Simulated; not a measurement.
In plane-wave PAW LDA, CoSi$_{2}$ in the fluorite or antifluorite type structure (Fm-3m) relaxes to a = 5.274 Å. Co has 8 nearest neighbours from 2.28 Å (cubic). Against the elements it lies at -0.62 eV/atom, with no fitted shifts.

Electronic character: metallic (no gap).

An equation-of-state fit gives a bulk modulus of 203 GPa. The relaxed-ion elastic constants in GPa are C11 = 276, C12 = 167, C44 = 100. The elastic constants imply a Debye temperature near 562 K. The phonon dispersion is stable (no imaginary branch). The highest mode at Γ lies at 348 cm^-1.

Measured, for comparison: a (Å) 5.365 [room temperature; as given in Ganesh Hegde, R. Chris Bowen, Applied Physics Letters (2014), arXiv:1405.1317] against 5.274; ΔH_f (eV/atom) -0.36 [room temperature; 298 K; as given in Amanda Wang, Ryan Kingsbury, Matthew McDermott et al., Scientific Reports (2021), doi:10.1038/s41598-021-94550-5] against -0.62. The calculation is for a static lattice.

The cell was relaxed with LDA under the symmetry of its start. No spin polarisation was allowed. As this level gives no gap, shear constants depend on the k-mesh and smearing (Fermi–Dirac, 0.1 eV here). As this level gives no gap, phonon frequencies hold no LO–TO term and depend on the k-mesh and smearing (Fermi–Dirac, 0.1 eV here). The references are the lowest solids computed at this level, not always the standard phases.

Potentials: the later of the program's two PAW sets.
